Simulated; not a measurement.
# CdCl2: single points with varied inputs

Aim: run CdCl2 under a spread of inputs, and see what each costs and gives.

The runs use an electronic-structure code, Gaussian basis; the settings change from run to run.

1 further run of the same task is left out (set aside as unsound or not needed).

### Step 1. The relaxed structure

The structure was relaxed beforehand with PBE0-D4 in a triple-zeta def2 set. Cd takes a core potential in def2 sets; no spin-orbit term is included.

3 atoms, charge 0, spin multiplicity 1.

Atoms are counted from 1 here; the program's logs count them from 0.

Bond lengths: Cd1–Cl2 2.264 Å, Cd1–Cl3 2.264 Å. Angles: Cl2–Cd1–Cl3 179.9°.

Coordinates:

```mol
CdCl2
  3D, bonds by distance, orders not assigned

  3  2  0  0  0  0  0  0  0  0999 V2000
   -0.0007   -0.0004   -0.0000 Cd  0  0
   -0.0160   -0.0203    2.2639 Cl  0  0
    0.0167    0.0207   -2.2639 Cl  0  0
  1  2  8  0
  1  3  8  0
M  END
```

### Step 2. r2SCAN/def2-TZVP

Options: atoms shaken by 0.15 Å, D4 dispersion.

The input, in.yaml:

```yaml
crystal:
  periodic: [false, false, false]
  atoms:
    - {symbol: Cd, position_ang: [0.010341, -0.123936, 0.053503]}
    - {symbol: Cl, position_ang: [-0.262828, 0.301471, 2.236526]}
    - {symbol: Cl, position_ang: [0.042168, -0.102002, -2.161894]}
basis:
  gaussian: {orbitals: def2-TZVP}
hamiltonian: {xc: {name: r2SCAN}, dispersion: d4}
scf: {omitted_lower_state_checks: [starts]}
output: {forces: true}
```

On the command line:

```bash
$ dft run in.yaml --threads 4 --pin off --events-out ev --progress --plain --max-ram 3916MiB
```

The program printed:

```text
Functional definition: r2SCAN
  name "r2SCAN"
  cite "Furness, Kaplan, Ning, Perdew & Sun, J. Phys. Chem. Lett. 11, 8208 (2020) doi:10.1021/acs.jpclett.0c02405"
  cite "Furness, Kaplan, Ning, Perdew & Sun, J. Phys. Chem. Lett. 11, 9248 (2020) doi:10.1021/acs.jpclett.0c03077"
  parent r2scan
  parameter k0 = 0.174
  parameter k1 = 0.065
  parameter a1 = 4.9479
  exchange = r2scan_x(k0 = k0, k1 = k1, a1 = a1)
  correlation = r2scan_c
these checks for a lower state are left out or cut short: starts
881 factors; their error is unknown
mean field evaluation 1: about -29611.3349 eV, gradient 3.2e1 eV
mean field evaluation 2: about -29605.4954 eV, gradient 6.1e1 eV
mean field evaluation 4: about -29613.7606 eV, gradient 1.8e0 eV
mean field evaluation 8: about -29613.7655 eV, gradient 1.0e-1 eV
mean field evaluation 16: about -29613.7614 eV, gradient 5.3e-5 eV
mean field -29613.76141893 eV, -1088.2856592172 hartree, gradient 5.3e-5 eV, S^2 0.000000; 0 other end points of the search recorded, 0 dependent functions left out
the calculation of the forces begins
reference -29613.76142964 eV, -1088.2856596107 hartree; 27, 27 occupied and 87, 87 virtual orbitals, 881 factors
Total energy: -29613.77772500 eV, -1088.2862584544 hartree
Atom 0 at     0.010341    -0.123936     0.053503 Å, force    -0.127828     0.222234     0.386128 eV/Å
Atom 1 at    -0.262828     0.301471     2.236526 Å, force     0.034608    -0.078166     0.389114 eV/Å
Atom 2 at     0.042168    -0.102002    -2.161894 Å, force     0.093220    -0.144067    -0.775242 eV/Å
Dipole moment:     0.083695    -0.154683    -0.001141 e Å
Checks for a lower state left out: starts
```

Run time: 1.9 s. Hardware: 4 threads of Arm Neoverse V1, shared host.

Largest force 0.794 eV/Å, dipole 0.84 D.

### Step 3. PBE0/def2-TZVP

Options: D3(BJ) with three-body dispersion, relativity set to scalar, the search for lower states set to off.

The input, in.yaml:

```yaml
crystal:
  periodic: [false, false, false]
  atoms:
    - {symbol: Cd, position_ang: [-0.000723, -0.000416, -0.000010]}
    - {symbol: Cl, position_ang: [-0.015989, -0.020293, 2.263945]}
    - {symbol: Cl, position_ang: [0.016712, 0.020709, -2.263935]}
basis:
  gaussian: {orbitals: def2-TZVP}
hamiltonian: {xc: {name: PBE0}, dispersion: d3bjatm, pseudopotentials: {relativity: scalar}}
scf: {lower_state_search: off}
output: {forces: true}
```

The command is unchanged.

The program printed (excerpt; [...] marks lines left out):

```text
Functional definition: PBE0
  name "PBE0"
  cite "Adamo & Barone, J. Chem. Phys. 110, 6158 (1999) doi:10.1063/1.478522"
  cite "Perdew, Burke & Ernzerhof, Phys. Rev. Lett. 77, 3865 (1996) doi:10.1103/PhysRevLett.77.3865"
  parent pbe
[...]
956 factors; their error is unknown
[...]
mean field -29673.66957171 eV, -1090.4872432247 hartree, gradient 6.0e-7 eV, S^2 0.000000; 0 other end points of the search recorded, 0 dependent functions left out
[...]
reference -29673.66959923 eV, -1090.4872442360 hartree; 27, 27 occupied and 87, 87 virtual orbitals, 956 factors
Total energy: -29673.73774017 eV, -1090.4897483692 hartree
Relativity: scalar
Atom 0 at    -0.000723    -0.000416    -0.000010 Å, force     0.001353     0.000778     0.000017 eV/Å
Atom 1 at    -0.015989    -0.020293     2.263945 Å, force    -0.000567    -0.000252    -0.015139 eV/Å
Atom 2 at     0.016712     0.020709    -2.263935 Å, force    -0.000786    -0.000526     0.015122 eV/Å
Dipole moment:    -0.000786    -0.000452    -0.000010 e Å
Checks for a lower state left out: stability, starts, cluster_reference, orbital_swaps, neighbouring_geometries, increment
```

It took 0.85 s on 4 threads of Arm Neoverse V1, shared host.

Largest force 0.015 eV/Å, dipole 0.00 D.

### Step 4. r2SCAN/def2-TZVP

Set apart from the defaults: multiplicity 3, D4 dispersion.

in.yaml, as its differences from that of step 3:

```diff
@@ -8,4 +8,4 @@
   gaussian: {orbitals: def2-TZVP}
-hamiltonian: {xc: {name: PBE0}, dispersion: d3bjatm, pseudopotentials: {relativity: scalar}}
-scf: {lower_state_search: off}
+magnetization: {spin_polarized: true, initial_magnetization: 2}
+hamiltonian: {xc: {name: r2SCAN}, dispersion: d4}
 output: {forces: true}
```

Launched as before.

The program printed (excerpt; [...] marks lines left out):

```text
Functional definition: r2SCAN
  name "r2SCAN"
  cite "Furness, Kaplan, Ning, Perdew & Sun, J. Phys. Chem. Lett. 11, 8208 (2020) doi:10.1021/acs.jpclett.0c02405"
  cite "Furness, Kaplan, Ning, Perdew & Sun, J. Phys. Chem. Lett. 11, 9248 (2020) doi:10.1021/acs.jpclett.0c03077"
  parent r2scan
[...]
881 factors; their error is unknown
[...]
mean field -29609.05055661 eV, -1088.1125382201 hartree, gradient 2.6e-10 eV, S^2 2.004672; 14 other end points of the search recorded, 0 dependent functions left out
[...]
reference -29609.05057221 eV, -1088.1125387934 hartree; 28, 26 occupied and 86, 88 virtual orbitals, 881 factors
Total energy: -29609.06663419 eV, -1088.1131290601 hartree
Atom 0 at    -0.000723    -0.000416    -0.000010 Å, force    -0.006189    -0.003776    -0.000079 eV/Å
Atom 1 at    -0.015989    -0.020293     2.263945 Å, force    -0.019989    -0.027055     3.196253 eV/Å
Atom 2 at     0.016712     0.020709    -2.263935 Å, force     0.026178     0.030831    -3.196174 eV/Å
Dipole moment:     0.000939     0.000595     0.000012 e Å
```

Run time: 92 s. Hardware: 4 threads of Arm Neoverse V1, shared host.

Largest force 3.196 eV/Å, dipole 0.01 D, ⟨S²⟩ 2.005.

### Step 5. The runs in one table

```csv
level,charge,multiplicity,geometry,functions,energy (eV),time
r2SCAN/def2-TZVP,0,1,shaken,114,-29613.778,1.9 s
PBE0/def2-TZVP,0,1,relaxed,114,-29673.738,0.85 s
r2SCAN/def2-TZVP,0,3,relaxed,114,-29609.067,92 s
```

### Step 6. What came out

```
quantity                   value
    runs                       3
quickest  PBE0/def2-TZVP, 0.85 s
 slowest  r2SCAN/def2-TZVP, 92 s
```

**Reading.** Run time spans a factor of 108, from PBE0/def2-TZVP to r2SCAN/def2-TZVP. The jobs differ in tasks and options as well as level. At the PBE0-D4/def2-TZVP geometry and in the same state, runs without warnings or point charges leave forces up to 0.02 eV/Å (PBE0/def2-TZVP), against 0.8 eV/Å where the atoms were moved.
